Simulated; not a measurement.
# AlH₃ (singlet): wave-function methods side by side at scale of all distances = 2.012, cc-pVDZ

Aim: climb from Hartree-Fock through coupled cluster and multireference methods for AlH₃ (singlet) at one geometry and basis, and see what each rung misses.

The runs use an electronic-structure code, Gaussian basis; cc-pVDZ, core rule «outside noble gas», up to 5 orbitals frozen.

To be run: UHF; CCSD(T) on RHF; CCSD(T) on UHF; BCCD(T) on RHF; CISD; CCSDT(Q) on RHF; CCSDT(Q) on UHF; CCSDTQ on RHF; CASSCF and MRCISD+Q, 2 electrons in 2 orbitals; CASSCF and NEVPT2, 2 electrons in 2 orbitals; CASSCF and MRCISD+Q, 6 electrons in 7 orbitals; CASSCF and MRCISD+Q(relaxed), 6 electrons in 7 orbitals; CASSCF and NEVPT2, 6 electrons in 7 orbitals; Full CI.

20 further runs of the same task are left out: 10 for a known fault of the program, 8 that didn't finish, 2 set aside as unsound or not needed.

**1. The system**

The geometry derives from a PBE0/def2-TZVP stationary point (not a proven minimum). All distances are scaled together.

4 atoms, charge 0, spin multiplicity 1.

Atoms are counted from 1 here; the program's logs count them from 0.

No contacts short enough for the rule that draws bonds.

As a file:

```mol
AlH3
  3D, bonds by distance, orders not assigned

  4  0  0  0  0  0  0  0  0  0999 V2000
    0.0000    0.0000    0.0000 Al  0  0
    3.1906    0.0303   -0.0002 H   0  0
   -1.6215    2.7480   -0.0056 H   0  0
   -1.5691   -2.7783    0.0058 H   0  0
M  END
```

In the tables R marks a restricted determinant and U an unrestricted one; 'pair' is the active space of 2 electrons in 2 orbitals; 'valence' is the active space of 6 electrons in 7 orbitals; energies count from the table's Hartree-Fock row.

**2. UHF**

The input, in.yaml:

```yaml
crystal:
  periodic: [false, false, false]
  atoms:
    - {symbol: Al, position_ang: [0.000000, 0.000000, 0.000000]}
    - {symbol: H, position_ang: [3.190581, 0.030283, -0.000167]}
    - {symbol: H, position_ang: [-1.621517, 2.747977, -0.005613]}
    - {symbol: H, position_ang: [-1.569065, -2.778260, 0.005780]}
basis:
  gaussian: {orbitals: cc-pVDZ}
magnetization: {spin_polarized: true, initial_magnetization: 0}
hamiltonian: {xc: hf}
output: {orbitals: {seedname: orbitals}}
```

Launch:

```console
$ dft run in.yaml --threads 1 --pin off --events-out ev --progress --plain --max-ram 2393MiB
```

Output:

```text
Functional definition: HF
  name "HF"
  cite "Fock, Z. Phys. 61, 126 (1930) doi:10.1007/BF01340294"
  parent pbe
  exchange = exact_x
  correlation = 0
308 factors; integrals over basis functions are off by at most 5.2e-4 eV
mean field evaluation 1: about -6616.9386 eV, gradient 5.0e0 eV
mean field evaluation 2: about -6616.9388 eV, gradient 5.0e0 eV
mean field evaluation 4: about -6617.6029 eV, gradient 7.5e-1 eV
mean field evaluation 8: about -6617.6388 eV, gradient 4.0e-3 eV
mean field evaluation 16: about -6617.6538 eV, gradient 6.9e-1 eV
mean field evaluation 32: about -6622.6955 eV, gradient 4.7e-4 eV
mean field evaluation 64: about -6617.6194 eV, gradient 1.1e0 eV
mean field evaluation 96: about -6622.2595 eV, gradient 3.4e-1 eV
mean field evaluation 128: about -6617.6847 eV, gradient 5.8e0 eV
mean field evaluation 160: about -6620.2228 eV, gradient 2.8e0 eV
mean field evaluation 192: about -6622.3796 eV, gradient 6.0e-1 eV
mean field evaluation 224: about -6620.1869 eV, gradient 2.8e0 eV
mean field evaluation 256: about -6612.7420 eV, gradient 1.7e1 eV
mean field -6622.69553428 eV, -243.3795718605 hartree, gradient 1.1e-5 eV, S^2 1.815360; 10 other end points of the search recorded, 0 dependent functions left out
reference -6622.69553428 eV, -243.3795718605 hartree; 8, 8 occupied and 25, 25 virtual orbitals, 308 factors
Total energy: -6622.69553428 eV, -243.3795718605 hartree
```

It took 0.6 s on 1 thread of Arm Neoverse V1, shared host.

From the report: ⟨S²⟩ of the determinant 1.815 (pure singlet: 0.00). The determinant is far from a pure spin state, so its energy mixes those of several spin states (harmless only where they are near-degenerate, as at dissociation).

The unrestricted solution breaks the spin symmetry, so the restricted determinant is unstable here.

**3. CCSD(T) on RHF**

Changes to in.yaml since step 2:

```diff
@@ -9,4 +9,3 @@
   gaussian: {orbitals: cc-pVDZ}
-magnetization: {spin_polarized: true, initial_magnetization: 0}
-hamiltonian: {xc: hf}
-output: {orbitals: {seedname: orbitals}}
+magnetization: {spin_polarized: false}
+correlation: {method: ccsd_t, electrons: outside_noble_gas}
```

Launched as before.

Output, cut to the lines that bear on the results:

```text
Functional definition: HF
  name "HF"
  cite "Fock, Z. Phys. 61, 126 (1930) doi:10.1007/BF01340294"
  parent pbe
[...]
308 factors; integrals over basis functions are off by at most 5.2e-4 eV
[...]
mean field -6617.63884699 eV, -243.1937420300 hartree, gradient 1.4e-6 eV, S^2 0.000000; 9 other end points of the search recorded, 0 dependent functions left out; unrestricted orbitals would lower it
determinant -6617.63884699 eV, -243.1937420300 hartree, with singles and doubles -6623.72502616 eV, -243.4174049892 hartree
determinant -6615.88623092 eV, -243.1293345777 hartree, with singles and doubles -6622.06227264 eV, -243.3562999247 hartree
determinant -6615.88484341 eV, -243.1292835877 hartree, with singles and doubles -6621.97587710 eV, -243.3531249470 hartree
determinant -6614.83695738 eV, -243.0907744863 hartree, with singles and doubles -6622.54506520 eV, -243.3740422239 hartree
determinant -6604.61342056 eV, -242.7150664376 hartree, with no singles and doubles
[...]
unrestricted determinant -6622.69553428 eV, -243.3795718605 hartree, S^2 1.8154
5 core orbitals not correlated: weight in the atoms' cores, before any rotation towards them, 1.000 or more for the frozen orbitals, at most 0.000 for the correlated occupied ones
reference -6617.63884699 eV, -243.1937420300 hartree; 3, 3 occupied and 25, 25 virtual orbitals, 308 factors
second order -4.24790990 eV of doubles, -0.00000000 eV of singles
cycle   1  -4.18872899 eV  change    -1.3e0 eV  update   2.1e-1
[...]
cycle  16  -6.07961219 eV  change    1.1e-6 eV  update   6.6e-7
perturbative correction -0.75964847 eV, -0.0279165664 hartree
WARN: the results are in doubt because among natural orbitals full CI differs from the method by -0.089 eV
Total energy: -6624.47810765 eV, -243.4450802234 hartree
In doubt: among natural orbitals full CI differs from the method by -0.089 eV
```

Run time: 1.1 s. Hardware: 1 thread of Arm Neoverse V1, shared host.

From the report: correlation -6.8393 eV; T1 0.068; largest double amplitude 0.43. The program marks this result as in doubt; its last lines say why.

**4. CCSD(T) on UHF**

Changes to in.yaml since step 3:

```diff
@@ -9,3 +9,3 @@
   gaussian: {orbitals: cc-pVDZ}
-magnetization: {spin_polarized: false}
+magnetization: {spin_polarized: true, initial_magnetization: 0}
 correlation: {method: ccsd_t, electrons: outside_noble_gas}
```

Same command.

Output, cut to the lines that bear on the results:

```text
Functional definition: HF
  name "HF"
  cite "Fock, Z. Phys. 61, 126 (1930) doi:10.1007/BF01340294"
  parent pbe
[...]
308 factors; integrals over basis functions are off by at most 5.2e-4 eV
[...]
mean field -6622.69553428 eV, -243.3795718605 hartree, gradient 3.1e-6 eV, S^2 1.815360; 31 other end points of the search recorded, 0 dependent functions left out
determinant -6622.69553428 eV, -243.3795718605 hartree, with singles and doubles -6624.22413374 eV, -243.4357468544 hartree
determinant -6622.42126552 eV, -243.3694926695 hartree, with singles and doubles -6623.73291365 eV, -243.4176948493 hartree
determinant -6622.24535672 eV, -243.3630281404 hartree, with singles and doubles -6623.70707899 eV, -243.4167454429 hartree
determinant -6620.44226285 eV, -243.2967656628 hartree, with singles and doubles -6620.89243190 eV, -243.3133090702 hartree
[...]
determinant -6621.74570196 eV, -243.3446661665 hartree, with singles and doubles -6624.29033654 eV, -243.4381797627 hartree
determinant -6617.63884699 eV, -243.1937420300 hartree, with singles and doubles -6623.72629311 eV, -243.4174515487 hartree
5 core orbitals not correlated: weight in the atoms' cores, before any rotation towards them, 1.000 or more for the frozen orbitals, at most 0.000 for the correlated occupied ones
reference -6622.69553428 eV, -243.3795718605 hartree; 3, 3 occupied and 25, 25 virtual orbitals, 308 factors
second order -0.93014288 eV of doubles, -0.00000000 eV of singles
cycle   1  -1.64518818 eV  change   -1.4e-6 eV  update   4.9e-6
[...]
cycle   5  -1.64519503 eV  change   -1.8e-6 eV  update   1.5e-6
perturbative correction -0.07867744 eV, -0.0028913424 hartree
WARN: the results are in doubt because among natural orbitals full CI differs from the method by -0.101 eV
Total energy: -6624.41940674 eV, -243.4429230051 hartree
In doubt: among natural orbitals full CI differs from the method by -0.101 eV
```

It took 4.7 s on 1 thread of Arm Neoverse V1, shared host.

From the report: ⟨S²⟩ of the determinant 1.815 (pure singlet: 0.00); correlation -1.7239 eV; T1 0.077; largest double amplitude 0.17. The determinant is far from a pure spin state, so its energy mixes those of several spin states (harmless only where they are near-degenerate, as at dissociation). The program marks this result as in doubt; its last lines say why.

**5. BCCD(T) on RHF**

Changes to in.yaml since step 4:

```diff
@@ -9,3 +9,3 @@
   gaussian: {orbitals: cc-pVDZ}
-magnetization: {spin_polarized: true, initial_magnetization: 0}
-correlation: {method: ccsd_t, electrons: outside_noble_gas}
+magnetization: {spin_polarized: false}
+correlation: {method: bccd_t, electrons: outside_noble_gas}
```

The command is unchanged.

Output, cut to the lines that bear on the results:

```text
Functional definition: HF
  name "HF"
  cite "Fock, Z. Phys. 61, 126 (1930) doi:10.1007/BF01340294"
  parent pbe
[...]
308 factors; integrals over basis functions are off by at most 5.2e-4 eV
[...]
mean field -6617.63884699 eV, -243.1937420300 hartree, gradient 1.4e-6 eV, S^2 0.000000; 9 other end points of the search recorded, 0 dependent functions left out; unrestricted orbitals would lower it
determinant -6617.63884699 eV, -243.1937420300 hartree, with singles and doubles -6623.72502616 eV, -243.4174049892 hartree
determinant -6615.88623092 eV, -243.1293345777 hartree, with singles and doubles -6622.06227264 eV, -243.3562999247 hartree
determinant -6615.88484341 eV, -243.1292835877 hartree, with singles and doubles -6621.97587710 eV, -243.3531249470 hartree
determinant -6614.83695738 eV, -243.0907744863 hartree, with singles and doubles -6622.54506520 eV, -243.3740422239 hartree
determinant -6604.61342056 eV, -242.7150664376 hartree, with no singles and doubles
[...]
unrestricted determinant -6622.69553428 eV, -243.3795718605 hartree, S^2 1.8154
5 core orbitals not correlated: weight in the atoms' cores, before any rotation towards them, 1.000 or more for the frozen orbitals, at most 0.000 for the correlated occupied ones
reference -6617.63884699 eV, -243.1937420300 hartree; 3, 3 occupied and 25, 25 virtual orbitals, 308 factors
second order -4.24790990 eV of doubles, -0.00000000 eV of singles
cycle   1  -4.26014619 eV  change    -1.4e0 eV  update   2.1e-1
[...]
cycle  17  -5.92716163 eV  change    1.4e-6 eV  update   5.2e-7
perturbative correction -0.94182590 eV, -0.0346114633 hartree
WARN: these amplitudes may be one of several solutions (largest doubles amplitude 0.41, level shift 3.84 eV)
Total energy: -6624.50783452 eV, -243.4461726659 hartree
```

Run time: 1.3 s. Hardware: 1 thread of Arm Neoverse V1, shared host.

From the report: correlation -6.8690 eV; largest double amplitude 0.41. The report flags that the cluster equations may have other roots.

**6. CISD**

Changes to in.yaml since step 5:

```diff
@@ -9,3 +9,2 @@
   gaussian: {orbitals: cc-pVDZ}
-magnetization: {spin_polarized: false}
-correlation: {method: bccd_t, electrons: outside_noble_gas}
+correlation: {active_space: {ras: {orbitals: [3, 0, 25], electrons: 6, max_holes: 2, max_particles: 2}, fixed_orbitals: true}}
```

Launched as before.

Output:

```text
Functional definition: HF
  name "HF"
  cite "Fock, Z. Phys. 61, 126 (1930) doi:10.1007/BF01340294"
  parent pbe
  exchange = exact_x
  correlation = 0
308 factors; integrals over basis functions are off by at most 5.2e-4 eV
mean field evaluation 1: about -6616.9386 eV, gradient 7.1e0 eV
mean field evaluation 2: about -6616.9388 eV, gradient 7.1e0 eV
mean field evaluation 4: about -6617.6028 eV, gradient 1.1e0 eV
mean field evaluation 8: about -6617.6388 eV, gradient 1.3e-3 eV
mean field evaluation 16: about -6615.8862 eV, gradient 1.5e-4 eV
mean field evaluation 32: about -6605.8196 eV, gradient 7.8e0 eV
mean field evaluation 64: about -6613.7742 eV, gradient 1.1e1 eV
mean field -6617.63884699 eV, -243.1937420300 hartree, gradient 1.4e-6 eV, S^2 0.000000; 7 other end points of the search recorded, 0 dependent functions left out
reference -6617.63884699 eV, -243.1937420300 hartree; 8, 8 occupied and 25, 25 virtual orbitals, 308 factors
state -6622.97348656 eV, -243.3897864183 hartree
Total energy: -6622.97348656 eV, -243.3897864183 hartree
```

It took 0.72 s on 1 thread of Arm Neoverse V1, shared host.

From the report: 2,272 determinants.

**7. CCSDT(Q) on RHF**

Changes to in.yaml since step 6:

```diff
@@ -9,2 +9,3 @@
   gaussian: {orbitals: cc-pVDZ}
-correlation: {active_space: {ras: {orbitals: [3, 0, 25], electrons: 6, max_holes: 2, max_particles: 2}, fixed_orbitals: true}}
+magnetization: {spin_polarized: false}
+correlation: {method: ccsdt_q, electrons: outside_noble_gas}
```

Launched as before.

Output, cut to the lines that bear on the results:

```text
Functional definition: HF
  name "HF"
  cite "Fock, Z. Phys. 61, 126 (1930) doi:10.1007/BF01340294"
  parent pbe
[...]
571 factors; integrals over basis functions are off by at most 1.6e-7 eV
[...]
mean field -6617.63884280 eV, -243.1937418764 hartree, gradient 1.6e-6 eV, S^2 0.000000; 9 other end points of the search recorded, 0 dependent functions left out; unrestricted orbitals would lower it
determinant -6617.63884280 eV, -243.1937418764 hartree, with singles and doubles -6623.72508012 eV, -243.4174069723 hartree
determinant -6615.88623067 eV, -243.1293345684 hartree, with singles and doubles -6622.06236530 eV, -243.3563033297 hartree
determinant -6615.88484020 eV, -243.1292834697 hartree, with singles and doubles -6621.97590827 eV, -243.3531260924 hartree
determinant -6614.83698685 eV, -243.0907755693 hartree, with singles and doubles -6622.54514755 eV, -243.3740452501 hartree
determinant -6604.61358774 eV, -242.7150725814 hartree, with no singles and doubles
[...]
unrestricted determinant -6622.69559696 eV, -243.3795741638 hartree, S^2 1.8154
5 core orbitals not correlated: weight in the atoms' cores, before any rotation towards them, 1.000 or more for the frozen orbitals, at most 0.000 for the correlated occupied ones
reference -6617.63884280 eV, -243.1937418764 hartree; 3, 3 occupied and 25, 25 virtual orbitals, 571 factors
second order -4.24806513 eV of doubles, -0.00000000 eV of singles
cycle   1  -4.18879843 eV  change    -1.3e0 eV  update   2.1e-1
[...]
cycle  25  -6.93933935 eV  change    4.4e-7 eV  update   9.3e-8
perturbative correction -0.11250367 eV, -0.0041344336 hartree
WARN: these amplitudes may be one of several solutions (largest doubles amplitude 0.50, level shift 3.84 eV)
Total energy: -6624.69068583 eV, -243.4528923275 hartree
```

It took 2.5 s on 1 thread of Arm Neoverse V1, shared host.

From the report: correlation -7.0518 eV; T1 0.080; largest double amplitude 0.50. The report flags that the cluster equations may have other roots.

**8. CCSDT(Q) on UHF**

Changes to in.yaml since step 7:

```diff
@@ -9,3 +9,3 @@
   gaussian: {orbitals: cc-pVDZ}
-magnetization: {spin_polarized: false}
+magnetization: {spin_polarized: true, initial_magnetization: 0}
 correlation: {method: ccsdt_q, electrons: outside_noble_gas}
```

Same command.

Output, cut to the lines that bear on the results:

```text
Functional definition: HF
  name "HF"
  cite "Fock, Z. Phys. 61, 126 (1930) doi:10.1007/BF01340294"
  parent pbe
[...]
571 factors; integrals over basis functions are off by at most 1.6e-7 eV
[...]
mean field -6622.69559682 eV, -243.3795741589 hartree, gradient 9.4e-7 eV, S^2 1.815362; 31 other end points of the search recorded, 0 dependent functions left out
determinant -6622.69559682 eV, -243.3795741589 hartree, with singles and doubles -6624.22286869 eV, -243.4357003647 hartree
determinant -6622.42134696 eV, -243.3694956624 hartree, with singles and doubles -6623.73320924 eV, -243.4177057119 hartree
determinant -6622.24539760 eV, -243.3630296426 hartree, with singles and doubles -6623.70464788 eV, -243.4166561014 hartree
determinant -6621.74571588 eV, -243.3446666783 hartree, with singles and doubles -6624.28911673 eV, -243.4381349356 hartree
[...]
determinant -6620.28718988 eV, -243.2910668363 hartree, with singles and doubles -6620.70690172 eV, -243.3064909620 hartree
determinant -6622.69559682 eV, -243.3795741589 hartree, with singles and doubles -6624.34077858 eV, -243.4400334734 hartree
determinant -6621.74571588 eV, -243.3446666783 hartree, with singles and doubles -6624.29039236 eV, -243.4381818141 hartree
[...]
5 core orbitals not correlated: weight in the atoms' cores, before any rotation towards them, 1.000 or more for the frozen orbitals, at most 0.000 for the correlated occupied ones
reference -6621.74571589 eV, -243.3446666784 hartree; 3, 3 occupied and 25, 25 virtual orbitals, 571 factors
second order -1.53491222 eV of doubles, -0.00000000 eV of singles
cycle   1  -1.97062464 eV  change   -4.4e-1 eV  update   1.2e-1
[...]
cycle  17  -2.79841508 eV  change   -1.2e-7 eV  update   3.5e-7
perturbative correction -0.05271667 eV, -0.0019373019 hartree
Total energy: -6624.59684764 eV, -243.4494438377 hartree
```

Wall time 16 s (1 thread of Arm Neoverse V1, shared host).

From the report: ⟨S²⟩ of the determinant 1.070 (pure singlet: 0.00); correlation -2.8511 eV; T1 0.137; largest double amplitude 0.28. The determinant is far from a pure spin state, so its energy mixes those of several spin states (harmless only where they are near-degenerate, as at dissociation).

**9. CCSDTQ on RHF**

Changes to in.yaml since step 8:

```diff
@@ -9,3 +9,3 @@
   gaussian: {orbitals: cc-pVDZ}
-magnetization: {spin_polarized: true, initial_magnetization: 0}
-correlation: {method: ccsdt_q, electrons: outside_noble_gas}
+magnetization: {spin_polarized: false}
+correlation: {method: ccsdtq, electrons: outside_noble_gas}
```

Same command.

Output, cut to the lines that bear on the results:

```text
Functional definition: HF
  name "HF"
  cite "Fock, Z. Phys. 61, 126 (1930) doi:10.1007/BF01340294"
  parent pbe
[...]
571 factors; integrals over basis functions are off by at most 1.6e-7 eV
[...]
mean field -6617.63884280 eV, -243.1937418764 hartree, gradient 1.6e-6 eV, S^2 0.000000; 9 other end points of the search recorded, 0 dependent functions left out; unrestricted orbitals would lower it
determinant -6617.63884280 eV, -243.1937418764 hartree, with singles and doubles -6623.72508012 eV, -243.4174069723 hartree
determinant -6615.88623067 eV, -243.1293345684 hartree, with singles and doubles -6622.06236530 eV, -243.3563033297 hartree
determinant -6615.88484020 eV, -243.1292834697 hartree, with singles and doubles -6621.97590827 eV, -243.3531260924 hartree
determinant -6614.83698685 eV, -243.0907755693 hartree, with singles and doubles -6622.54514755 eV, -243.3740452501 hartree
determinant -6604.61358774 eV, -242.7150725814 hartree, with no singles and doubles
[...]
unrestricted determinant -6622.69559696 eV, -243.3795741638 hartree, S^2 1.8154
5 core orbitals not correlated: weight in the atoms' cores, before any rotation towards them, 1.000 or more for the frozen orbitals, at most 0.000 for the correlated occupied ones
reference -6617.63884280 eV, -243.1937418764 hartree; 3, 3 occupied and 25, 25 virtual orbitals, 571 factors
second order -4.24806513 eV of doubles, -0.00000000 eV of singles
cycle   1  -4.18879843 eV  change    -1.3e0 eV  update   2.1e-1
[...]
cycle  28  -7.01991081 eV  change    1.6e-7 eV  update   9.5e-8
WARN: these amplitudes may be one of several solutions (largest doubles amplitude 0.51, level shift 3.84 eV)
Total energy: -6624.65875362 eV, -243.4517188405 hartree
```

Wall time 21 s (1 thread of Arm Neoverse V1, shared host).

From the report: correlation -7.0199 eV; T1 0.084; largest double amplitude 0.51. The report flags that the cluster equations may have other roots.

**10. CASSCF and MRCISD+Q, 2 electrons in 2 orbitals**

Changes to in.yaml since step 9:

```diff
@@ -9,3 +9,2 @@
   gaussian: {orbitals: cc-pVDZ}
-magnetization: {spin_polarized: false}
-correlation: {method: ccsdtq, electrons: outside_noble_gas}
+correlation: {method: fic_mrcisd_q, electrons: outside_noble_gas, active_space: {window: {electrons: 2, orbitals: 2}}}
```

The command is unchanged.

Output, cut to the lines that bear on the results:

```text
Functional definition: HF
  name "HF"
  cite "Fock, Z. Phys. 61, 126 (1930) doi:10.1007/BF01340294"
  parent pbe
[...]
308 factors; integrals over basis functions are off by at most 5.2e-4 eV
[...]
mean field -6617.63884699 eV, -243.1937420300 hartree, gradient 1.4e-6 eV, S^2 0.000000; 7 other end points of the search recorded, 0 dependent functions left out; unrestricted orbitals would lower it
reference -6617.63884699 eV, -243.1937420300 hartree; 8, 8 occupied and 25, 25 virtual orbitals, 308 factors
state -6621.70882712 eV, -243.3433110411 hartree
contracted CI cycle   1: correlation 0.00000000 eV, 0.0000000000 hartree, residual 7.68e0 eV
contracted CI cycle   2: correlation -2.06254928 eV, -0.0757972878 hartree, residual 2.31e0 eV
contracted CI cycle   3: correlation -2.31432380 eV, -0.0850498311 hartree, residual 1.33e0 eV
contracted CI cycle   4: correlation -2.38927886 eV, -0.0878043785 hartree, residual 6.16e-1 eV
[...]
contracted CI cycle   8: correlation -5.23994917 eV, -0.1925645802 hartree, residual 1.74e-2 eV
contracted CI cycle   9: correlation -5.23995819 eV, -0.1925649116 hartree, residual 4.47e-3 eV
contracted CI cycle  10: correlation -5.23995879 eV, -0.1925649336 hartree, residual 1.04e-3 eV
contracted CI cycle  11: correlation -5.23995882 eV, -0.1925649348 hartree, residual 2.64e-4 eV
contracted CI cycle  12: correlation -5.23995882 eV, -0.1925649348 hartree, residual 8.13e-5 eV
state -6617.88829829 eV, -243.2029091965 hartree; corrected -6626.28401856 eV, -243.5114462256 hartree
state -6617.88829829 eV, -243.2029091965 hartree; corrected -6626.28401856 eV, -243.5114462256 hartree
the orbitals are reached from a further start. From the first start the search ends at -6621.70882704 eV, -243.3433110384 hartree
WARN: the results are in doubt because another end's mean lies 3.821 eV lower, and its corrected mean 1.590 eV higher
Total energy: -6626.28401856 eV, -243.5114462256 hartree
In doubt: another end's mean lies 3.821 eV lower, and its corrected mean 1.590 eV higher
```

Wall time 1 s (1 thread of Arm Neoverse V1, shared host).

From the report: 2 determinants; active occupations 1.96, 0.04. The program marks this result as in doubt; its last lines say why.

[end of part 1 of 2]
